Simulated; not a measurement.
**BF (singlet): inputs that go wrong at distance B1–F2 = 1.263 Å**

2 inputs are run for BF (singlet) as typed; the log has to tell whether the result can be used and what must change.

Computed with an electronic-structure code, Gaussian basis. Level: the settings change from run to run.

32 further runs of the same task are left out: 14 for a known fault of the program, 14 that didn't finish, 4 set aside as unsound or not needed.

### 1 What is computed

The geometry derives from a PBE0/def2-TZVP stationary point (not a proven minimum). One bond is set to the value named and the two fragments are kept rigid.

2 atoms, charge 0, spin multiplicity 1.

Atoms are counted from 1 here; the program's logs count them from 0.

Bond lengths: B1–F2 1.263 Å.

### 2 Attempt 1

The input, in.yaml:

```yaml
crystal:
  periodic: [false, false, false]
  atoms:
    - {symbol: B, position_ang: [0.000000, 0.000000, 0.000000]}
    - {symbol: F, position_ang: [0.000000, 0.000000, 1.263100]}
basis:
  gaussian: {orbitals: aug-cc-pVDZ}
correlation: {active_space: {ras: {orbitals: [5, 0, 39], electrons: 30, max_holes: 2, max_particles: 2}, fixed_orbitals: true}}
accuracy: high
output: {forces: true}
```

Started as:

```
$ dft run in.yaml --threads 1 --pin off --events-out ev --progress --plain --max-ram 2393MiB
```

Log:

```text
Functional definition: HF
  name "HF"
  cite "Fock, Z. Phys. 61, 126 (1930) doi:10.1007/BF01340294"
  parent pbe
  exchange = exact_x
  correlation = 0
812 factors; integrals over basis functions are off by at most 3.5e-9 eV
mean field evaluation 1: about -3376.3311 eV, gradient 2.3e1 eV
mean field evaluation 2: about -3376.3325 eV, gradient 2.3e1 eV
mean field evaluation 4: about -3377.3271 eV, gradient 1.5e0 eV
mean field evaluation 8: about -3377.3384 eV, gradient 2.7e-4 eV
mean field -3377.33838266 eV, -124.1148963207 hartree, gradient 8.2e-9 eV, S^2 0.000000; 0 other end points of the search recorded, 0 dependent functions left out
reference -3377.33838266 eV, -124.1148963207 hartree; 7, 7 occupied and 39, 39 virtual orbitals, 812 factors
Error: 30 electrons in 44 orbitals form no window around the highest filled level of the reference
```

It took 0.36 s on 1 thread of Intel Xeon Platinum 8488C, shared host.

Diagnosis: The run stopped with an error. The electron count of the restricted space is wrong. To mend it, count the correlated electrons again.

### 3 Attempt 2

The input, in.yaml:

```yaml
crystal:
  periodic: [false, false, false]
  atoms:
    - {symbol: B, position_ang: [0.300000, 0.300000, 1.563100]}
    - {symbol: F, position_ang: [0.000000, 0.000000, 1.263100]}
basis:
  gaussian: {orbitals: cc-pVDZ, point_charges: [{charge: -1.00, position_ang: [4.561, -0.384, 0.717]}]}
magnetization: {spin_polarized: false}
correlation: {method: bccd, electrons: valence}
scf: {lower_state_search: full}
output: {forces: true}
```

The command is unchanged.

Log, shortened:

```text
Functional definition: HF
  name "HF"
  cite "Fock, Z. Phys. 61, 126 (1930) doi:10.1007/BF01340294"
  parent pbe
[...]
263 factors; integrals over basis functions are off by at most 2.0e-4 eV
[...]
a density is far from that of the atoms, so the factors are made again for it
289 factors; integrals over basis functions are off by at most 8.2e-5 eV
[...]
mean field -3241.20235488 eV, -119.1119895759 hartree, gradient 1.9e-6 eV, S^2 0.000000; 1 other end points of the search recorded, 0 dependent functions left out
2 core orbitals not correlated: weight in the atoms' cores, before any rotation towards them, 0.991 or more for the frozen orbitals, at most 0.005 for the correlated occupied ones
reference -3241.20235488 eV, -119.1119895759 hartree; 5, 5 occupied and 21, 21 virtual orbitals, 289 factors
second order -5.42607814 eV of doubles, -0.00000000 eV of singles
cycle   1  -5.68671174 eV  change   -2.6e-1 eV  update   3.9e-2
[...]
cycle   8  -5.79500047 eV  change   -1.9e-6 eV  update   4.2e-6
[...]
Total energy: -3246.99735534 eV, -119.3249519150 hartree
Atom 0 at     0.300000     0.300000     1.563100 Å, force   503.459828   504.769645   504.812582 eV/Å
Atom 1 at     0.000000     0.000000     1.263100 Å, force  -503.467895  -504.682813  -504.722639 eV/Å
Dipole moment:    -0.301402    -0.440434    -0.444991 e Å
```

Wall time 0.39 s (1 thread of Intel Xeon Platinum 8488C, shared host).

**Diagnosis.** The run converged, which proves nothing about the input. One atom lies on top of another. The shortest distance is 0.52 Å, against 1.26 Å in the geometry of step 1. Its energy belongs to another geometry. Cure: restore its position.

### 4 Summary

```
attempt                level                ended                                                cause    time
      1     CISD/aug-cc-pVDZ  stopped by an error  the electron count of the restricted space is wrong  0.36 s
      2  BCCD on RHF/cc-pVDZ            converged                      one atom lies on top of another  0.39 s
```

1 stopped by an error, 1 converged. The input that converges on a wrong geometry or spin is the dangerous one: no error points at it, so geometry and ⟨S²⟩ have to be checked.
